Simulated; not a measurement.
In PBE+D3(BJ) (plane waves, PAW), V in the bcc (W type) structure (Im-3m) relaxes to a = 2.950 Å.

Electronic character: metallic (no gap). The magnetic state found is non-magnetic (starting moments vanished).

An equation-of-state fit gives a bulk modulus of 198 GPa. The relaxed-ion elastic constants in GPa are C11 = 295, C12 = 150, C44 = 24.2. The elastic constants imply a Debye temperature near 347 K.

Measured, for comparison: a (Å) 3.021 [static lattice; 0 K; as given in Daniel Mejia-Rodriguez, S. B. Trickey, Physical review. B. (2018), arXiv:1807.09216] against 2.950; B₀ (GPa) 161 [static lattice; 0 K; as given in H. Levämäki, M. P. J. Punkkinen, K. Kokko et al., Physical Review B (2014), arXiv:1402.3671] against 198; C11 (GPa) 232 [0 K or low temperature; 0 K; as given in Rui Wang, Xiaoxiao Ma, Linfeng Zhang et al., Physical Review Materials (2022), arXiv:2209.12322] against 295. The calculation is for a static lattice.

The cell was relaxed with PBE+D3(BJ) under the symmetry of its start. The workflow began spin-polarised and lost its moments. The pairwise dispersion correction was not fitted to metals. As this level gives no gap, shear constants depend on the k-mesh and smearing (Fermi–Dirac, 0.1 eV here). On the denser mesh and wider smearing of the elastic run this cell carries a stress of 0.4 GPa.

Potentials: the later of the program's two PAW sets.
